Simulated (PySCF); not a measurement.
# SiH₃Cl: a look at the electrons, part 3 of 4

For SiH₃Cl, the scripts below analyse its density (charges, bond critical points, surface potential), compute its lowest excited states, see where an electron leaves and enters, localise its valence orbitals and pull one bond apart with RHF, UHF and CASSCF.

PySCF 2.14.0; Gaussian basis, gas phase. The steps go on from the part before.

### Step 6. Removing and adding an electron (TPSSh/def2-svpd)

input.py reads:

```python
import numpy as np
from pyscf import gto, scf, dft
from pyscf.scf import atom_ks, atom_hf
from scipy.linalg import block_diag

def solve(mol, dm0=None, hcore=None):
    mf = (dft.UKS if mol.spin else dft.RKS)(mol, xc='tpssh')
    mf.grids.level = 3
    mf = mf.density_fit(auxbasis='def2-universal-jkfit')
    mf.conv_tol, mf.max_cycle = 1e-8, 80
    if hcore is not None:
        mf.get_hcore = lambda *args: hcore
    mf.kernel(dm0)
    if not mf.converged:
        mf = mf.newton().run(mf.mo_coeff, mf.mo_occ, max_cycle=30)
    assert mf.converged, 'SCF not converged'
    return mf

mol = gto.M(atom='''
Cl    -1.04521     0.00001     0.00004
Si     0.96496    -0.00002     0.00005
H      1.41926    -1.25841    -0.58116
H      1.42063     0.12602     1.37895
H      1.41921     1.13260    -0.79915
''', basis='def2-svpd', charge=0, spin=0, verbose=4)
mf = solve(mol)
out = dict(e0=mf.e_tot, dm0=mf.make_rdm1(), c=mf.mo_coeff, occ=mf.mo_occ, eps=mf.mo_energy)
for name, dq, spin in [('cation', 1, 1), ('anion', -1, 1)]:
    ion = mol.copy().set(charge=mol.charge + dq, spin=spin).build()
    mi = solve(ion)
    if spin and dq > 0 and mol.nao < 130:
        c, _, stable, _ = mi.stability(return_status=True)
        if not stable:
            mi = solve(ion, mi.make_rdm1(c, mi.mo_occ))
    print(name, 'vertical energy change / eV', (mi.e_tot - mf.e_tot) * 27.211386)
    out.update({'e_' + name: mi.e_tot, 'dm_' + name: mi.make_rdm1(), 's2_' + name: mi.spin_square()[0], 'eps_' + name: mi.mo_energy, 'occ_' + name: mi.mo_occ})
# spherically averaged free atoms, for the promolecule
atm = atom_ks.get_atm_nrks(mol, xc='tpssh')
pro = block_diag(*[(atm[a[0]][2] * atm[a[0]][3]) @ atm[a[0]][2].T for a in mol._atom])
np.savez('result.npz', pro=pro, **out)
```

Launch:

```console
$ OMP_NUM_THREADS=1 python input.py
```

Output:

```text
[ENV] PYSCF_TMPDIR <dir>
[ENV] PYSCF_MAX_MEMORY 1650
[INPUT] verbose = 4
[INPUT] num. atoms = 5
[INPUT] num. electrons = 34
[INPUT] charge = 0
[INPUT] spin (= nelec alpha-beta = 2S) = 0
[INPUT] symmetry False subgroup None
[INPUT] Mole.unit = angstrom
[INPUT] Symbol           X                Y                Z      unit          X                Y                Z       unit  Magmom
[INPUT]  1 Cl    -1.045210000000   0.000010000000   0.000040000000 AA   -1.975160642657   0.000018897261   0.000075589045 Bohr   0.0
[INPUT]  2 Si     0.964960000000  -0.000020000000   0.000050000000 AA    1.823510121160  -0.000037794522   0.000094486306 Bohr   0.0
[INPUT]  3 H      1.419260000000  -1.258410000000  -0.581160000000 AA    2.682012699550  -2.378050252414  -1.098233234552 Bohr   0.0
[INPUT]  4 H      1.420630000000   0.126020000000   1.378950000000 AA    2.684601624341   0.238143286218   2.605837839469 Bohr   0.0
[INPUT]  5 H      1.419210000000   1.132600000000  -0.799150000000 AA    2.681918213244   2.140303808682  -1.510174632446 Bohr   0.0

nuclear repulsion = 88.0990942582178
number of shells = 33
number of NR pGTOs = 117
number of NR cGTOs = 75
basis = def2-svpd
ecp = {}

******** <class 'pyscf.df.df_jk.DFRKS'> ********
method = DFRKS
initial guess = minao
damping factor = 0
level_shift factor = 0
DIIS = <class 'pyscf.scf.diis.CDIIS'>
diis_start_cycle = 1
diis_space = 8
diis_damp = 0
SCF conv_tol = 1e-08
SCF conv_tol_grad = None
SCF max_cycles = 80
direct_scf = False
XC library pyscf.dft.libxc version 7.0.0
    S. Lehtola, C. Steigemann, M. J.T. Oliveira, and M. A.L. Marques.,  SoftwareX 7, 1–5 (2018)
XC functionals = tpssh
    V. N. Staroverov, G. E. Scuseria, J. Tao, and J. P. Perdew.,  J. Chem. Phys. 119, 12129 (2003)
radial grids:
    Treutler-Ahlrichs [JCP 102, 346 (1995); DOI:10.1063/1.469408] (M4) radial grids

becke partition: Becke, JCP 88, 2547 (1988); DOI:10.1063/1.454033
pruning grids: <function nwchem_prune at 0x79773094f600>
grids dens level: 3
symmetrized grids: False
atomic radii adjust function: <function treutler_atomic_radii_adjust at 0x79773094fba0>
small_rho_cutoff = 0
Set gradient conv threshold to 0.0001
Initial guess from minao.
tot grids = 67488
******** <class 'pyscf.df.df.DF'> ********
auxbasis = def2-universal-jkfit
init E= -751.294383020691
[... the frontier-level lines of each cycle are left out ...]
cycle= 1 E= -751.330513499852  delta_E= -0.0361  |g|= 0.194  |ddm|= 2.26
cycle= 2 E= -751.329348002494  delta_E= 0.00117  |g|= 0.198  |ddm|= 0.583
cycle= 3 E= -751.340519328061  delta_E= -0.0112  |g|= 0.0251  |ddm|= 0.299
cycle= 4 E= -751.340727904545  delta_E= -0.000209  |g|= 0.00528  |ddm|= 0.0487
cycle= 5 E= -751.340735943563  delta_E= -8.04e-06  |g|= 0.00108  |ddm|= 0.00885
cycle= 6 E= -751.340736288926  delta_E= -3.45e-07  |g|= 0.000237  |ddm|= 0.00197
cycle= 7 E= -751.340736308888  delta_E= -2e-08  |g|= 2.83e-05  |ddm|= 0.000514
cycle= 8 E= -751.340736309204  delta_E= -3.17e-10  |g|= 2.63e-06  |ddm|= 6.05e-05
Extra cycle  E= -751.340736309205  delta_E= -1.14e-12  |g|= 1.42e-06  |ddm|= 7.26e-06
converged SCF energy = -751.340736309205

******** <class 'pyscf.df.df_jk.DFUKS'> ********
method = DFUKS
initial guess = minao
damping factor = 0
level_shift factor = 0
DIIS = <class 'pyscf.scf.diis.CDIIS'>
diis_start_cycle = 1
diis_space = 8
diis_damp = 0
SCF conv_tol = 1e-08
SCF conv_tol_grad = None
SCF max_cycles = 80
direct_scf = False
number electrons alpha = 17  beta = 16
XC library pyscf.dft.libxc version 7.0.0
    S. Lehtola, C. Steigemann, M. J.T. Oliveira, and M. A.L. Marques.,  SoftwareX 7, 1–5 (2018)
XC functionals = tpssh
    V. N. Staroverov, G. E. Scuseria, J. Tao, and J. P. Perdew.,  J. Chem. Phys. 119, 12129 (2003)
radial grids:
    Treutler-Ahlrichs [JCP 102, 346 (1995); DOI:10.1063/1.469408] (M4) radial grids

becke partition: Becke, JCP 88, 2547 (1988); DOI:10.1063/1.454033
pruning grids: <function nwchem_prune at 0x79773094f600>
grids dens level: 3
symmetrized grids: False
atomic radii adjust function: <function treutler_atomic_radii_adjust at 0x79773094fba0>
small_rho_cutoff = 0
Set gradient conv threshold to 0.0001
tot grids = 67488
******** <class 'pyscf.df.df.DF'> ********
auxbasis = def2-universal-jkfit
init E= -751.294383020691



cycle= 1 E= -750.896474314117  delta_E= 0.398  |g|= 0.166  |ddm|= 1.64
cycle= 2 E= -750.904337334039  delta_E= -0.00786  |g|= 0.141  |ddm|= 0.488
cycle= 3 E= -750.912504935957  delta_E= -0.00817  |g|= 0.0937  |ddm|= 0.308
cycle= 4 E= -750.919105911804  delta_E= -0.0066  |g|= 0.0206  |ddm|= 0.156
cycle= 5 E= -750.919448837687  delta_E= -0.000343  |g|= 0.00458  |ddm|= 0.0375
cycle= 6 E= -750.919470158429  delta_E= -2.13e-05  |g|= 0.00114  |ddm|= 0.0106
cycle= 7 E= -750.919473462905  delta_E= -3.3e-06  |g|= 0.0005  |ddm|= 0.0056
cycle= 8 E= -750.919476059532  delta_E= -2.6e-06  |g|= 0.000682  |ddm|= 0.00648
cycle= 9 E= -750.919476603448  delta_E= -5.44e-07  |g|= 0.000653  |ddm|= 0.00119
cycle= 10 E= -750.919480336079  delta_E= -3.73e-06  |g|= 0.000717  |ddm|= 0.00866
...

cycle= 1 E= -751.249189042298  delta_E= 0.0452  |g|= 0.186  |ddm|= 2.34
cycle= 2 E= -751.257452012657  delta_E= -0.00826  |g|= 0.21  |ddm|= 17.1
cycle= 3 E= -751.285392131391  delta_E= -0.0279  |g|= 0.0189  |ddm|= 4.01
cycle= 4 E= -751.285984415704  delta_E= -0.000592  |g|= 0.0112  |ddm|= 4.62
cycle= 5 E= -751.28624303874  delta_E= -0.000259  |g|= 0.00394  |ddm|= 2.71
cycle= 6 E= -751.286386774196  delta_E= -0.000144  |g|= 0.00365  |ddm|= 3.65
cycle= 7 E= -751.286465688663  delta_E= -7.89e-05  |g|= 0.00185  |ddm|=  2.8
cycle= 8 E= -751.286517886471  delta_E= -5.22e-05  |g|= 0.0005  |ddm|= 4.23
cycle= 9 E= -751.286519991837  delta_E= -2.11e-06  |g|= 0.000261  |ddm|= 0.739
cycle= 10 E= -751.286520382855  delta_E= -3.91e-07  |g|= 6.51e-05  |ddm|= 0.399
cycle= 11 E= -751.286520393212  delta_E= -1.04e-08  |g|= 1.3e-05  |ddm|= 0.0503
cycle= 12 E= -751.28652039355  delta_E= -3.38e-10  |g|= 3.89e-06  |ddm|= 0.0134
Extra cycle  E= -751.286520393579  delta_E= -2.92e-11  |g|= 3.52e-06  |ddm|= 0.0014
converged SCF energy = -751.286520393579  <S^2> = 0.75092797  2S+1 = 2.0009278
anion vertical energy change / eV 1.4752902074565122
Spherically averaged atomic KS for {'Si', 'H', 'Cl'}

******** <class 'pyscf.scf.atom_ks.AtomSphAverageRKS'> ********
method = AtomSphAverageRKS
initial guess = vsap
damping factor = 0
level_shift factor = 0
diis_start_cycle = 1
diis_space = 12
SCF conv_tol = 1e-09
SCF conv_tol_grad = None
SCF max_cycles = 50
direct_scf = True
direct_scf_tol = 1e-13
XC library pyscf.dft.libxc version 7.0.0
    S. Lehtola, C. Steigemann, M. J.T. Oliveira, and M. A.L. Marques.,  SoftwareX 7, 1–5 (2018)
XC functionals = tpssh
    V. N. Staroverov, G. E. Scuseria, J. Tao, and J. P. Perdew.,  J. Chem. Phys. 119, 12129 (2003)
radial grids:
    Treutler-Ahlrichs [JCP 102, 346 (1995); DOI:10.1063/1.469408] (M4) radial grids

becke partition: Becke, JCP 88, 2547 (1988); DOI:10.1063/1.454033
pruning grids: <function nwchem_prune at 0x79773094f600>
grids dens level: 3
symmetrized grids: False
atomic radii adjust function: <function treutler_atomic_radii_adjust at 0x79773094fba0>
User specified grid scheme (100, 434)
small_rho_cutoff = 0
Set gradient conv threshold to 3.16228e-05
tot grids = 23744
init E= -371.877038557026
cycle= 1 E= -371.879766711785  delta_E= -0.00273  |g|=    0  |ddm|= 0.18
cycle= 2 E= -371.880170009642  delta_E= -0.000403  |g|=    0  |ddm|= 0.121
cycle= 3 E= -371.880543774532  delta_E= -0.000374  |g|=    0  |ddm|= 0.0591
cycle= 4 E= -371.880553076505  delta_E= -9.3e-06  |g|=    0  |ddm|= 0.0179
cycle= 5 E= -371.880561674957  delta_E= -8.6e-06  |g|=    0  |ddm|= 0.00896
cycle= 6 E= -371.880561883181  delta_E= -2.08e-07  |g|=    0  |ddm|= 0.00268
cycle= 7 E= -371.880562075267  delta_E= -1.92e-07  |g|=    0  |ddm|= 0.00134
cycle= 8 E= -371.880562079922  delta_E= -4.66e-09  |g|=    0  |ddm|= 0.000401
cycle= 9 E= -371.880562084214  delta_E= -4.29e-09  |g|=    0  |ddm|= 0.0002
cycle= 10 E= -371.880562084319  delta_E= -1.05e-10  |g|=    0  |ddm|= 5.99e-05
Extra cycle  E= -371.880562084369  delta_E= -5.06e-11  |g|=    0  |ddm|= 4.2e-05
Atomic HF for atom  Cl  converged. SCF energy = -371.880562084369

******** <class 'pyscf.scf.atom_ks.AtomSphAverageRKS'> ********
method = AtomSphAverageRKS
initial guess = vsap
damping factor = 0
level_shift factor = 0
diis_start_cycle = 1
diis_space = 12
SCF conv_tol = 1e-09
SCF conv_tol_grad = None
SCF max_cycles = 50
direct_scf = True
direct_scf_tol = 1e-13
XC library pyscf.dft.libxc version 7.0.0
    S. Lehtola, C. Steigemann, M. J.T. Oliveira, and M. A.L. Marques.,  SoftwareX 7, 1–5 (2018)
XC functionals = tpssh
    V. N. Staroverov, G. E. Scuseria, J. Tao, and J. P. Perdew.,  J. Chem. Phys. 119, 12129 (2003)
radial grids:
    Treutler-Ahlrichs [JCP 102, 346 (1995); DOI:10.1063/1.469408] (M4) radial grids

becke partition: Becke, JCP 88, 2547 (1988); DOI:10.1063/1.454033
pruning grids: <function nwchem_prune at 0x79773094f600>
grids dens level: 3
symmetrized grids: False
atomic radii adjust function: <function treutler_atomic_radii_adjust at 0x79773094fba0>
User specified grid scheme (100, 434)
small_rho_cutoff = 0
Set gradient conv threshold to 3.16228e-05
tot grids = 24008
init E= -201.128830865606
cycle= 1 E= -201.131212191853  delta_E= -0.00238  |g|=    0  |ddm|= 0.568
cycle= 2 E= -201.131265121502  delta_E= -5.29e-05  |g|=    0  |ddm|= 0.0741
cycle= 3 E= -201.13127103923  delta_E= -5.92e-06  |g|=    0  |ddm|= 0.0162
cycle= 4 E= -201.131271776519  delta_E= -7.37e-07  |g|=    0  |ddm|= 0.006
cycle= 5 E= -201.131271868888  delta_E= -9.24e-08  |g|=    0  |ddm|= 0.0021
cycle= 6 E= -201.131271880464  delta_E= -1.16e-08  |g|=    0  |ddm|= 0.000745
cycle= 7 E= -201.131271881915  delta_E= -1.45e-09  |g|=    0  |ddm|= 0.000263
cycle= 8 E= -201.131271882047  delta_E= -1.32e-10  |g|=    0  |ddm|= 0.000111
Extra cycle  E= -201.131271882114  delta_E= -6.67e-11  |g|=    0  |ddm|= 5.65e-05
Atomic HF for atom  Si  converged. SCF energy = -201.131271882114

******** <class 'pyscf.scf.atom_ks.AtomSphAverageRKS'> ********
method = AtomSphAverageRKS
initial guess = vsap
damping factor = 0
level_shift factor = 0
diis_start_cycle = 1
diis_space = 12
SCF conv_tol = 1e-09
SCF conv_tol_grad = None
SCF max_cycles = 50
direct_scf = True
direct_scf_tol = 1e-13
XC library pyscf.dft.libxc version 7.0.0
    S. Lehtola, C. Steigemann, M. J.T. Oliveira, and M. A.L. Marques.,  SoftwareX 7, 1–5 (2018)
XC functionals = tpssh
    V. N. Staroverov, G. E. Scuseria, J. Tao, and J. P. Perdew.,  J. Chem. Phys. 119, 12129 (2003)
radial grids:
    Treutler-Ahlrichs [JCP 102, 346 (1995); DOI:10.1063/1.469408] (M4) radial grids

becke partition: Becke, JCP 88, 2547 (1988); DOI:10.1063/1.454033
pruning grids: <function nwchem_prune at 0x79773094f600>
grids dens level: 3
symmetrized grids: False
atomic radii adjust function: <function treutler_atomic_radii_adjust at 0x79773094fba0>
User specified grid scheme (100, 434)
small_rho_cutoff = 0
Set gradient conv threshold to 3.16228e-05
tot grids = 26240
init E= 87.6597655841012
cycle= 1 E= 87.6509076492869  delta_E= -0.00886  |g|=    0  |ddm|= 0.221
cycle= 2 E= 87.6509074625052  delta_E= -1.87e-07  |g|=    0  |ddm|= 0.00103
cycle= 3 E= 87.6509074622106  delta_E= -2.95e-10  |g|=    0  |ddm|= 4.08e-05
Extra cycle  E= 87.6509074622101  delta_E= -4.55e-13  |g|=    0  |ddm|= 1.62e-06
Atomic HF for atom  H  converged. SCF energy = 87.6509074622101
```

Wall time 1.9 min (1 thread of Intel Xeon Platinum 8488C (Sapphire Rapids), shared host); peak memory 0.51 GiB.

### Step 7. Localised orbitals (HF/def2-svp)

input.py reads:

```python
import numpy as np
from pyscf import gto, scf, dft, lo
from pyscf.data.elements import chemcore

def solve(mol, dm0=None, hcore=None):
    mf = scf.UHF(mol) if mol.spin else scf.RHF(mol)
    mf = mf.density_fit(auxbasis='def2-universal-jkfit')
    mf.conv_tol, mf.max_cycle = 1e-8, 80
    if hcore is not None:
        mf.get_hcore = lambda *args: hcore
    mf.kernel(dm0)
    if not mf.converged:
        mf = mf.newton().run(mf.mo_coeff, mf.mo_occ, max_cycle=30)
    assert mf.converged, 'SCF not converged'
    return mf

mol = gto.M(atom='''
Cl    -1.04521     0.00001     0.00004
Si     0.96496    -0.00002     0.00005
H      1.41926    -1.25841    -0.58116
H      1.42063     0.12602     1.37895
H      1.41921     1.13260    -0.79915
''', basis='def2-svp', charge=0, spin=0, verbose=4)
mf = solve(mol)
occ_all = mf.mo_coeff[:, mf.mo_occ > 0]
occ = occ_all[:, chemcore(mol):]
loc = lo.ibo.ibo(mol, occ, iaos=lo.iao.iao(mol, occ_all))
fock, s = mf.get_fock(), mf.get_ovlp()
ortho = lo.orth_ao(mol, 'meta_lowdin')
ortho = lo.vec_lowdin(lo.iao.iao(mol, occ_all), s)
labels = lo.iao.reference_mol(mol).ao_labels(fmt=None)
vir = lo.vvo.livvo(mol, occ_all, mf.mo_coeff[:, mf.mo_occ == 0])
both = np.hstack([loc, vir])
p = (ortho.T @ s @ both) ** 2
pop = np.array([p[[l[0] == a for l in labels]].sum(0) for a in range(mol.natm)])
spd = np.array([[p[[l[0] == a and l[2][-1] == k for l in labels]].sum(0) for k in 'spd'] for a in range(mol.natm)])
eps = np.einsum('pi,pq,qi->i', both, fock, both)
for i in np.argsort(eps):
    top = np.argsort(-pop[:, i])[:3]
    print('%3d %s %9.4f Eh ' % (i + 1, 'occ' if i < loc.shape[1] else 'vir', eps[i]), '  '.join('%s%d %.3f' % (mol.atom_symbol(a), a + 1, pop[a, i]) for a in top))
np.savez('result.npz', c=both, nocc=loc.shape[1], pop=pop, spd=spd, eps=eps, e=mf.e_tot)
```

Launch:

```console
$ OMP_NUM_THREADS=1 python input.py
```

Output:

```text
[ENV] PYSCF_TMPDIR <dir>
[ENV] PYSCF_MAX_MEMORY 1650
[INPUT] verbose = 4
[INPUT] num. atoms = 5
[INPUT] num. electrons = 34
[INPUT] charge = 0
[INPUT] spin (= nelec alpha-beta = 2S) = 0
[INPUT] symmetry False subgroup None
[INPUT] Mole.unit = angstrom
[INPUT] Symbol           X                Y                Z      unit          X                Y                Z       unit  Magmom
[INPUT]  1 Cl    -1.045210000000   0.000010000000   0.000040000000 AA   -1.975160642657   0.000018897261   0.000075589045 Bohr   0.0
[INPUT]  2 Si     0.964960000000  -0.000020000000   0.000050000000 AA    1.823510121160  -0.000037794522   0.000094486306 Bohr   0.0
[INPUT]  3 H      1.419260000000  -1.258410000000  -0.581160000000 AA    2.682012699550  -2.378050252414  -1.098233234552 Bohr   0.0
[INPUT]  4 H      1.420630000000   0.126020000000   1.378950000000 AA    2.684601624341   0.238143286218   2.605837839469 Bohr   0.0
[INPUT]  5 H      1.419210000000   1.132600000000  -0.799150000000 AA    2.681918213244   2.140303808682  -1.510174632446 Bohr   0.0

nuclear repulsion = 88.0990942582178
number of shells = 25
number of NR pGTOs = 93
number of NR cGTOs = 51
basis = def2-svp
ecp = {}

******** <class 'pyscf.df.df_jk.DFRHF'> ********
method = DFRHF
initial guess = minao
damping factor = 0
level_shift factor = 0
DIIS = <class 'pyscf.scf.diis.CDIIS'>
diis_start_cycle = 1
diis_space = 8
diis_damp = 0
SCF conv_tol = 1e-08
SCF conv_tol_grad = None
SCF max_cycles = 80
direct_scf = False
Set gradient conv threshold to 0.0001
[... 1 set-up line as earlier in the session ...]
******** <class 'pyscf.df.df.DF'> ********
auxbasis = def2-universal-jkfit
init E= -749.879343784718
  HOMO = -0.373566886747632  LUMO = 0.087565747527941  gap/eV = 12.54806
cycle= 1 E= -749.950993621141  delta_E= -0.0716  |g|= 0.275  |ddm|= 1.86
  HOMO = -0.44017907373976  LUMO = 0.119358876572787  gap/eV = 15.22580
cycle= 2 E= -749.978008048912  delta_E= -0.027  |g|= 0.0928  |ddm|= 0.441
  HOMO = -0.450242650765942  LUMO = 0.145946743703821  gap/eV = 16.22314
cycle= 3 E= -749.98089549023  delta_E= -0.00289  |g|= 0.021  |ddm|= 0.134
  HOMO = -0.448758896090607  LUMO = 0.147988010648179  gap/eV = 16.23831
cycle= 4 E= -749.981130904132  delta_E= -0.000235  |g|= 0.00256  |ddm|= 0.0452
  HOMO = -0.449425106126864  LUMO = 0.147148439629036  gap/eV = 16.23359
cycle= 5 E= -749.98113511239  delta_E= -4.21e-06  |g|= 0.000565  |ddm|= 0.00679
  HOMO = -0.449368374866026  LUMO = 0.14717623312246  gap/eV = 16.23281
cycle= 6 E= -749.981135336575  delta_E= -2.24e-07  |g|= 0.00014  |ddm|= 0.00146
  HOMO = -0.449403989344974  LUMO = 0.147179966450415  gap/eV = 16.23388
cycle= 7 E= -749.981135349619  delta_E= -1.3e-08  |g|= 3.35e-05  |ddm|= 0.000347
  HOMO = -0.449400890813043  LUMO = 0.147181948332455  gap/eV = 16.23385
cycle= 8 E= -749.981135350452  delta_E= -8.33e-10  |g|= 7.07e-06  |ddm|= 8.43e-05
  HOMO = -0.449401549059832  LUMO = 0.147181685432309  gap/eV = 16.23386
Extra cycle  E= -749.981135350488  delta_E= -3.63e-11  |g|= 2.87e-06  |ddm|= 1.66e-05
converged SCF energy = -749.981135350488
 Iterative localization: IB/P4/2x2, 7 iter; Final gradient 4.42e-11
 Iterative localization: IB/P4/2x2, 7 iter; Final gradient 8.72e-10
  1 occ   -0.8421 Eh  Cl1 0.998  Si2 0.001  H3 0.000
  5 occ   -0.8178 Eh  Cl1 0.725  Si2 0.271  H3 0.001
  3 occ   -0.5763 Eh  H4 0.575  Si2 0.424  H5 0.000
  2 occ   -0.5760 Eh  H3 0.575  Si2 0.424  H4 0.000
  4 occ   -0.5759 Eh  H5 0.575  Si2 0.424  H4 0.000
  6 occ   -0.4737 Eh  Cl1 0.975  Si2 0.017  H4 0.006
  7 occ   -0.4737 Eh  Cl1 0.975  Si2 0.017  H3 0.004
 10 vir    0.2368 Eh  Si2 0.739  Cl1 0.255  H3 0.002
  9 vir    0.3743 Eh  Si2 0.564  H5 0.410  Cl1 0.024
  8 vir    0.3743 Eh  Si2 0.564  H3 0.410  Cl1 0.024
 11 vir    0.3747 Eh  Si2 0.564  H4 0.410  Cl1 0.024
```

Wall time 1.5 s (1 thread of Intel Xeon Platinum 8488C (Sapphire Rapids), shared host); peak memory 0.24 GiB.

### Step 8. Analysis of result.npz

Intrinsic bond orbitals (IBO), occupied:

- lone pair on Cl1 (sp0.4-type) (Cl1 100 %; −22.9 eV)
- σ bond Cl1–Si2 (Cl1 72 %, Si2 27 %; −22.2 eV)
- σ bond H4–Si2 (H4 57 %, Si2 42 %; −15.7 eV)
- σ bond H3–Si2 (H3 57 %, Si2 42 %; −15.7 eV)
- σ bond H5–Si2 (H5 57 %, Si2 42 %; −15.7 eV)
- lone pair on Cl1 (p-type) (Cl1 98 %; −12.9 eV)
- lone pair on Cl1 (p-type) (Cl1 98 %; −12.9 eV)

(Continued in part 4 of 4.)
